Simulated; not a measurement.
In the unnamed program at the PBE level (PAW), MgS in the rock salt structure (Fm-3m) relaxes to a = 5.230 Å. Mg has 6 nearest neighbours from 2.61 Å (octahedral); S has 6 nearest neighbours from 2.61 Å (octahedral). Against the elements it lies at -1.44 eV/atom, with no fitted shifts.

The Kohn–Sham gap is 2.76 eV (indirect). The valence maximum lies at Γ and the conduction minimum at X (3 equivalent valleys). HSE06 on the same cell gives 3.77 eV. Electrons at the band edge weigh 0.29, 0.29, 0.52 mₑ (principal values).

The bulk modulus is 73.9 GPa. The relaxed-ion elastic constants in GPa are C11 = 139, C12 = 41.6, C44 = 53.9. The elastic constants imply a Debye temperature near 560 K. Perturbation theory gives ε∞ = 5.41. Letting the ions move raises it to ε0 = 16.4. Born charges are Mg +2.35, S -2.35 e. The phonon dispersion is stable (no imaginary branch). Without the LO–TO term the highest mode at Γ lies at 224 cm⁻¹. Bader charges are Mg +1.67, S -1.67 e.

Measured, for comparison: a (Å) 5.188 [static lattice; 0 K; as given in Tamar Goldzak, Xiao Wang, Hong-Zhou Ye et al., The Journal of Chemical Physics (2022), arXiv:2208.04865] against 5.230; B₀ (GPa) 81.0 [static lattice; 0 K; as given in Tamar Goldzak, Xiao Wang, Hong-Zhou Ye et al., The Journal of Chemical Physics (2022), arXiv:2208.04865] against 73.9; ω_TO (cm⁻¹) 240 [temperature not stated; as given in Artem Chmeruk, Maribel Núñez-Valdez, Applied Physics A (2023), arXiv:2212.11645] against 224. The calculation is for a static lattice.

The PBE relaxation kept the symmetry of its start. The volume moved by -28 % from the start of the relaxation. The references are the lowest solids computed at this level, not always the standard phases.

Potentials: the later of the program's two PAW sets.
